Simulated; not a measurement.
System: hcp Mg. Method: LDA (plane waves, PAW).

Numerical settings: plane-wave cutoff 520 eV, 24×24×12 k mesh (along the axes of the cell as run), Fermi–Dirac smearing of a width set by the program, scalar-relativistic PAW data made under PBE.

Computed at the level's own relaxed cell.

Task: What does this level give for the elastic constant C13, polycrystal shear modulus (Hill average), Poisson ratio, elastic constant C12, elastic constant C66, elastic constant C11, elastic constant C33 and elastic constant C44?

Result: 
- elastic constant C13: 21.9 GPa
- polycrystal shear modulus (Hill average): 22.2 GPa
- Poisson ratio: 0.265
- elastic constant C12: 26.6 GPa
- elastic constant C66: 22.0 GPa
- elastic constant C11: 70.7 GPa
- elastic constant C33: 75.8 GPa
- elastic constant C44: 20.2 GPa

Measured, for comparison: elastic constant C13 21.7 GPa, elastic constant C12 25.9 GPa, elastic constant C11 63.5 GPa, elastic constant C33 66.5 GPa, elastic constant C44 18.4 GPa (0 K, extrapolated to 0 K; zero-point effects included; as tabulated in Ibrahim et al. (2023), arXiv:2305.03577). Computed (rounded) less measured: elastic constant C13 +0.9 %, elastic constant C12 +3 %, elastic constant C11 +11 %, elastic constant C33 +14 %, elastic constant C44 +10 %.

Elastic constants are with the ions relaxed.

Static lattice: no zero-point or thermal effects.

The result took very roughly 16 core-minutes.

The program is a first-principles code.
